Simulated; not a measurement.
# AlCF+ (quartet): one geometry, many settings

What do other methods and options give for AlCF+ (quartet) at this geometry, and how long do they take?

The runs use an electronic-structure code, Gaussian basis; the settings change from run to run.

37 further runs of the same task are left out: 10 for a known fault of the program, 9 that didn't finish, 18 set aside as unsound or not needed.

### Step 1. The geometry

The geometry is a PBE0/def2-TZVP stationary point (not a proven minimum) of the parent state, kept for this charge and spin.

3 atoms, charge 1, spin multiplicity 4.

Atoms are counted from 1 here; the program's logs count them from 0.

Bond lengths: C1–Al2 1.940 Å, Al2–F3 1.645 Å. Angles: C1–Al2–F3 180.0°.

### Step 2. NEVPT2(3,6)/cc-pVDZ

Contents of in.yaml:

```yaml
crystal:
  periodic: [false, false, false]
  atoms:
    - {symbol: C, position_ang: [0.000000, 0.000000, 1.841767]}
    - {symbol: Al, position_ang: [0.000000, 0.000000, -0.098433]}
    - {symbol: F, position_ang: [0.000000, 0.000000, -1.743333]}
basis:
  gaussian: {orbitals: cc-pVDZ}
total_charge: 1
magnetization: {spin_polarized: false, initial_magnetization: 3}
correlation: {method: sc_nevpt2, electrons: valence, active_space: {window: {electrons: 3, orbitals: 6}}}
```

On the command line:

```sh
> dft run in.yaml --threads 1 --pin off --events-out ev --progress --plain --max-ram 2393MiB
```

Log:

```text
Functional definition: HF
  name "HF"
  cite "Fock, Z. Phys. 61, 126 (1930) doi:10.1007/BF01340294"
  parent pbe
  exchange = exact_x
  correlation = 0
442 factors; integrals over basis functions are off by at most 6.9e-4 eV
mean field evaluation 1: about -10301.7374 eV, gradient 5.9e1 eV
mean field evaluation 2: about -10301.7410 eV, gradient 5.9e1 eV
mean field evaluation 4: about -10308.8273 eV, gradient 4.4e0 eV
mean field evaluation 8: about -10309.1811 eV, gradient 3.9e-1 eV
mean field evaluation 16: about -10302.3245 eV, gradient 7.3e-1 eV
mean field -10309.18464793 eV, -378.8555479950 hartree, gradient 2.4e-6 eV, S^2 3.750000; 0 other end points of the search recorded, 0 dependent functions left out
reference -10309.18464793 eV, -378.8555479950 hartree; 15, 12 occupied and 31, 34 virtual orbitals, 442 factors
state -10309.57584635 eV, -378.8699242718 hartree
state -10309.57584635 eV, -378.8699242718 hartree; corrected -10316.90170548 eV, -379.1391446293 hartree
Total energy: -10316.90170548 eV, -379.1391446293 hartree
```

Wall time 0.84 s (1 thread of Arm Neoverse V2, shared host).

From the report: 8 determinants; active occupations 0.99, 0.99, 0.99, 0.01, 0.01, 0.01.

### Step 3. MRCISD+Q(5,4)/STO-3G

Contents of in.yaml:

```yaml
crystal:
  periodic: [false, false, false]
  atoms:
    - {symbol: C, position_ang: [0.000000, 0.000000, 1.841767]}
    - {symbol: Al, position_ang: [0.000000, 0.000000, -0.098433]}
    - {symbol: F, position_ang: [0.000000, 0.000000, -1.743333]}
basis:
  gaussian: {orbitals: STO-3G}
total_charge: 1
magnetization: {spin_polarized: false, initial_magnetization: 3}
correlation: {method: fic_mrcisd_q, electrons: outside_noble_gas, active_space: {window: {electrons: 5, orbitals: 4}}}
```

Same command.

Log (excerpt; [...] marks lines left out):

```text
Functional definition: HF
  name "HF"
  cite "Fock, Z. Phys. 61, 126 (1930) doi:10.1007/BF01340294"
  parent pbe
[...]
228 factors; integrals over basis functions are off by at most 2.5e-5 eV
[...]
mean field -10181.67385523 eV, -374.1696127932 hartree, gradient 5.6e-7 eV, S^2 3.750000; 0 other end points of the search recorded, 0 dependent functions left out
reference -10181.67385523 eV, -374.1696127932 hartree; 15, 12 occupied and 4, 7 virtual orbitals, 228 factors
state -10181.67385523 eV, -374.1696127932 hartree
contracted CI cycle   1: correlation 0.00000000 eV, 0.0000000000 hartree, residual 8.73e0 eV
contracted CI cycle   2: correlation -1.70680707 eV, -0.0627240028 hartree, residual 2.94e0 eV
contracted CI cycle   3: correlation -1.98592851 eV, -0.0729815267 hartree, residual 9.94e-1 eV
contracted CI cycle   4: correlation -2.01497639 eV, -0.0740490164 hartree, residual 3.74e-1 eV
contracted CI cycle   5: correlation -2.01898230 eV, -0.0741962309 hartree, residual 1.51e-1 eV
contracted CI cycle   6: correlation -2.01951842 eV, -0.0742159329 hartree, residual 5.65e-2 eV
contracted CI cycle   7: correlation -2.01961566 eV, -0.0742195067 hartree, residual 2.07e-2 eV
contracted CI cycle   8: correlation -2.01962683 eV, -0.0742199172 hartree, residual 8.30e-3 eV
contracted CI cycle   9: correlation -2.01962912 eV, -0.0742200013 hartree, residual 3.30e-3 eV
contracted CI cycle  10: correlation -2.01962943 eV, -0.0742200125 hartree, residual 1.30e-3 eV
state -10181.67385523 eV, -374.1696127932 hartree; corrected -10183.84491180 eV, -374.2493976506 hartree
WARN: 1 active orbitals are nearly empty or full. The corrections depend on them more than the energy does, and are more stable in an active space without them
Total energy: -10183.84491180 eV, -374.2493976506 hartree
```

Run time: 0.39 s. Hardware: 1 thread of Arm Neoverse V2, shared host.

From the report: 2 determinants; active occupations 2.00, 1.00, 1.00, 1.00. The report marks this result as in doubt.

### Step 4. NEVPT2(3,7)/cc-pVDZ

Contents of in.yaml:

```yaml
crystal:
  periodic: [false, false, false]
  atoms:
    - {symbol: C, position_ang: [0.000000, 0.000000, 1.841767]}
    - {symbol: Al, position_ang: [0.000000, 0.000000, -0.098433]}
    - {symbol: F, position_ang: [0.000000, 0.000000, -1.743333]}
basis:
  gaussian: {orbitals: cc-pVDZ}
total_charge: 1
magnetization: {spin_polarized: false, initial_magnetization: 3}
correlation: {method: sc_nevpt2, electrons: valence, active_space: {window: {electrons: 3, orbitals: 7}, states: [{multiplicity: 4, weights: [1, 0.5, 0.5]}], root: 1}}
```

Launched as before.

Log (excerpt; [...] marks lines left out):

```text
Functional definition: HF
  name "HF"
  cite "Fock, Z. Phys. 61, 126 (1930) doi:10.1007/BF01340294"
  parent pbe
[...]
807 factors; integrals over basis functions are off by at most 2.0e-7 eV
[...]
mean field -10309.18480166 eV, -378.8555536445 hartree, gradient 2.4e-6 eV, S^2 3.750000; 0 other end points of the search recorded, 0 dependent functions left out
reference -10309.18480166 eV, -378.8555536445 hartree; 15, 12 occupied and 31, 34 virtual orbitals, 807 factors
state -10309.45832712 eV, -378.8656055200 hartree
state -10305.20795261 eV, -378.7094071375 hartree
state -10305.20795261 eV, -378.7094071375 hartree
state -10309.45832712 eV, -378.8656055200 hartree; corrected -10317.00492336 eV, -379.1429378165 hartree
state -10305.20795261 eV, -378.7094071375 hartree; corrected -10312.70923831 eV, -378.9850743023 hartree
state -10305.20795261 eV, -378.7094071375 hartree; corrected -10312.70923831 eV, -378.9850743023 hartree
Total energy: -10312.70923831 eV, -378.9850743023 hartree
```

Run time: 1.6 s. Hardware: 1 thread of Arm Neoverse V2, shared host.

From the report: 12 determinants; active occupations (of the averaged states) 0.99, 0.74, 0.74, 0.50, 0.01, 0.01, 0.00.

### Step 5. CCSD on ROHF/cc-pVDZ

Edit in.yaml of step 4 so:

```diff
@@ -10,2 +10,2 @@
 magnetization: {spin_polarized: false, initial_magnetization: 3}
-correlation: {method: sc_nevpt2, electrons: valence, active_space: {window: {electrons: 3, orbitals: 7}, states: [{multiplicity: 4, weights: [1, 0.5, 0.5]}], root: 1}}
+correlation: {method: ccsd, electrons: outside_noble_gas}
```

Launched as before.

Log (excerpt; [...] marks lines left out):

```text
Functional definition: HF
  name "HF"
  cite "Fock, Z. Phys. 61, 126 (1930) doi:10.1007/BF01340294"
  parent pbe
[...]
442 factors; integrals over basis functions are off by at most 6.9e-4 eV
[...]
mean field -10309.18464793 eV, -378.8555479950 hartree, gradient 2.4e-6 eV, S^2 3.750000; 0 other end points of the search recorded, 0 dependent functions left out
[...]
7 core orbitals not correlated: weight in the atoms' cores, before any rotation towards them, 1.000 or more for the frozen orbitals, at most 0.000 for the correlated occupied ones
reference -10309.18464793 eV, -378.8555479950 hartree; 8, 5 occupied and 31, 34 virtual orbitals, 442 factors
second order -7.72762375 eV of doubles, -0.02893590 eV of singles
cycle   1  -7.89580876 eV  change   -1.4e-1 eV  update   8.9e-2
[...]
cycle  12  -8.22655053 eV  change   -5.5e-6 eV  update   6.6e-6
Total energy: -10317.41119846 eV, -379.1578681510 hartree
```

Run time: 1.4 s. Hardware: 1 thread of Arm Neoverse V2, shared host.

From the report: correlation -8.2266 eV; T1 0.025; largest double amplitude 0.04.

### Step 6. BCCD on ROHF/cc-pVDZ

Edit in.yaml of step 5 so:

```diff
@@ -10,2 +10,4 @@
 magnetization: {spin_polarized: false, initial_magnetization: 3}
-correlation: {method: ccsd, electrons: outside_noble_gas}
+correlation: {method: bccd, electrons: outside_noble_gas, diis_vectors: 2}
+accuracy: high
+scf: {lower_state_search: full}
```

Same command.

Log (excerpt; [...] marks lines left out):

```text
Functional definition: HF
  name "HF"
  cite "Fock, Z. Phys. 61, 126 (1930) doi:10.1007/BF01340294"
  parent pbe
[...]
891 factors; integrals over basis functions are off by at most 3.4e-9 eV
[...]
mean field -10309.18480172 eV, -378.8555536468 hartree, gradient 2.8e-8 eV, S^2 3.750000; 6 other end points of the search recorded, 0 dependent functions left out
[...]
7 core orbitals not correlated: weight in the atoms' cores, before any rotation towards them, 1.000 or more for the frozen orbitals, at most 0.000 for the correlated occupied ones
reference -10309.18480172 eV, -378.8555536468 hartree; 8, 5 occupied and 31, 34 virtual orbitals, 891 factors
second order -7.72763879 eV of doubles, -0.02893612 eV of singles
cycle   1  -7.89089065 eV  change   -1.3e-1 eV  update   8.9e-2
[...]
cycle  32  -8.19679390 eV  change   7.9e-10 eV  update   1.4e-9
Total energy: -10317.38159562 eV, -379.1567802665 hartree
```

It took 4.6 s on 1 thread of Arm Neoverse V2, shared host.

From the report: correlation -8.1968 eV; largest double amplitude 0.04.

### Step 7. BCCD on UHF/cc-pVDZ

Contents of in.yaml:

```yaml
crystal:
  periodic: [false, false, false]
  atoms:
    - {symbol: C, position_ang: [0.000000, 0.000000, 1.841767]}
    - {symbol: Al, position_ang: [0.000000, 0.000000, -0.098433]}
    - {symbol: F, position_ang: [0.000000, 0.000000, -1.743333]}
basis:
  gaussian: {orbitals: cc-pVDZ}
total_charge: 1
magnetization: {spin_polarized: true, initial_magnetization: 3}
correlation: {method: bccd, electrons: outside_noble_gas}
scf: {omitted_lower_state_checks: [cluster_reference]}
output: {forces: true}
```

Same command.

Log (excerpt; [...] marks lines left out):

```text
Functional definition: HF
  name "HF"
  cite "Fock, Z. Phys. 61, 126 (1930) doi:10.1007/BF01340294"
  parent pbe
[...]
442 factors; integrals over basis functions are off by at most 6.9e-4 eV
[...]
mean field -10309.22529494 eV, -378.8570417452 hartree, gradient 2.0e-6 eV, S^2 3.752775; 2 other end points of the search recorded, 0 dependent functions left out
7 core orbitals not correlated: weight in the atoms' cores, before any rotation towards them, 1.000 or more for the frozen orbitals, at most 0.000 for the correlated occupied ones
reference -10309.22529494 eV, -378.8570417452 hartree; 8, 5 occupied and 31, 34 virtual orbitals, 442 factors
second order -7.70951644 eV of doubles, -0.00000000 eV of singles
cycle   1  -7.84539323 eV  change   -1.4e-1 eV  update   8.9e-2
[...]
cycle  14  -8.15698930 eV  change   -3.3e-6 eV  update   1.5e-6
[...]
Total energy: -10317.38228424 eV, -379.1568055728 hartree
Atom 0 at     0.000000     0.000000     1.841767 Å, force    -0.000000     0.000000    -1.228240 eV/Å
Atom 1 at     0.000000     0.000000    -0.098433 Å, force    -0.000000     0.000000     1.312372 eV/Å
Atom 2 at     0.000000     0.000000    -1.743333 Å, force     0.000000    -0.000000    -0.084131 eV/Å
Dipole moment:     0.000000    -0.000000     0.595883 e Å
Checks for a lower state left out: cluster_reference
```

Run time: 3.7 s. Hardware: 1 thread of Arm Neoverse V2, shared host.

From the report: ⟨S²⟩ of the determinant 3.753 (pure quartet: 3.75); correlation -8.1570 eV; largest double amplitude 0.04.

### Step 8. The runs in one table


```csv
level,correlated,functions,energy (eV),from UCCSDT(Q) (meV),time
"NEVPT2(3,6)/cc-pVDZ",valence,46,-10316.9017,,0.84 s
"MRCISD+Q(5,4)/STO-3G †",outside noble gas,19,-10183.8449,,0.39 s
"NEVPT2(3,7)/cc-pVDZ (excited root 1 of an average)",valence,46,-10312.7092,,1.6 s
CCSD on ROHF/cc-pVDZ,outside noble gas,46,-10317.4112,227.6,1.4 s
BCCD on ROHF/cc-pVDZ,outside noble gas,46,-10317.3816,257.2,4.6 s
BCCD on UHF/cc-pVDZ,outside noble gas,46,-10317.3823,256.6,3.7 s
```

### Step 9. What came out

| quantity | value |
| --- | --- |
| runs | 6 |
| quickest | MRCISD+Q(5,4)/STO-3G †, 0.39 s |
| slowest | BCCD on ROHF/cc-pVDZ, 4.6 s |

**Reading.** Total energies in different bases, with other cores or another treatment of relativity can't be set against each other. BCCD on ROHF/cc-pVDZ took 12 times as long as MRCISD+Q(5,4)/STO-3G †; the jobs differ in more than the method. Among the correlated runs with a miss given, it spans +228 to +257 meV.
